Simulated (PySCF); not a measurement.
Molecule: `Cl/C=C\Cl`, C2H2Cl2.

Atom-mapped SMILES (the numbers label the heavy atoms): `[Cl:1]/[CH:2]=[CH:3]\[Cl:4]` (H(Xn): hydrogen on atom n).

Spin–spin couplings on one PBE0-D3(BJ)/def2-SVP geometry, PySCF, gas phase, non-relativistic, equivalent pairs averaged; isotopes 13C, 1H; basis pcJ-1.

Reference values (Hz): 1J(C2,H(C2)) = 197.3 (measured; liquid or solution (compiled); T. W. Keal, PhD thesis, Durham 2005 (values of Maximoff, Peralta, Barone, Scuseria 2005)).

How do the couplings (Hz) change with the functional? Times are CPU seconds on 1 thread of an Arm Neoverse V1, shared host.

Results:


| functional | functions | 1J(C2,H(C2)) | abs. error | core-s |
| --- | --- | --- | --- | --- |
| LDA | 136 | 164.4 | 32.9 | 6.2 |
| PBE | 136 | 191.3 | 6.0 | 9.3 |
| KT2 | 136 | 208.7 | 11.4 | 9.8 |
| B3LYP | 136 | 208.2 | 10.9 | 9.2 |
| PBE0 | 136 | 198.2 | 0.9 | 10 |
| B97-2 | 136 | 189.8 | 7.5 | 9.9 |
| BHandHLYP | 136 | 225.1 | 27.8 | 11 |
| CAM-B3LYP | 136 | 205.8 | 8.5 | 13 |

Errors compare magnitudes, without vibrational corrections. Closest: PBE0; furthest: LDA. Left out for a near triplet instability: HF/pcJ-1.
